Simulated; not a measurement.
According to the unnamed program at the r²SCAN level (PAW), HfO$_{2}$ in the monoclinic phase (P2_1/c; Hf on 4e, O on 4e, O on 4e) relaxes to a = 5.114 Å, b = 5.182 Å, c = 5.296 Å, β = 99.5°. Against the elements it lies at -3.77 eV/atom, with no fitted shifts.

The Kohn–Sham gap is 4.60 eV (indirect). HSE06 on the same cell gives 5.69 eV. Gap from r²SCAN with spin–orbit coupling: 4.59 eV. Electrons at the band edge weigh 1.0, 1.0, 5.2 mₑ (principal values). The hole mass is 2.1, 2.1, 8.0 mₑ (principal values).

The elastic constants imply a Debye temperature near 470 K. Born charges are Hf +5.14, O -2.59 to -2.55 e. Without the LO–TO term the highest mode at Γ lies at 770 cm⁻¹. Bader charges are Hf +2.73, O -1.39 to -1.34 e.

Measured, for comparison: gap (eV) 5.70 [temperature not stated; as given in Kamal Choudhary, Qin Zhang, Andrew C.E. Reid et al., Scientific Data (2018), arXiv:1804.01032] against 4.60 (4.59 with spin–orbit coupling); HSE06 5.69. The calculation is for a static lattice.

Symmetry was held in the r²SCAN relaxation. The run is not spin-polarised. The references are the lowest solids computed at this level, not always the standard phases (solids in place of the gases). Scalar-relativistic: spin–orbit coupling is off unless named, which matters more the heavier the elements.

Potentials: the earlier of the program's two PAW sets. The files were generated under PBE; for other functionals the program regenerates the frozen cores, and for LDA and PBEsol the local potential too.
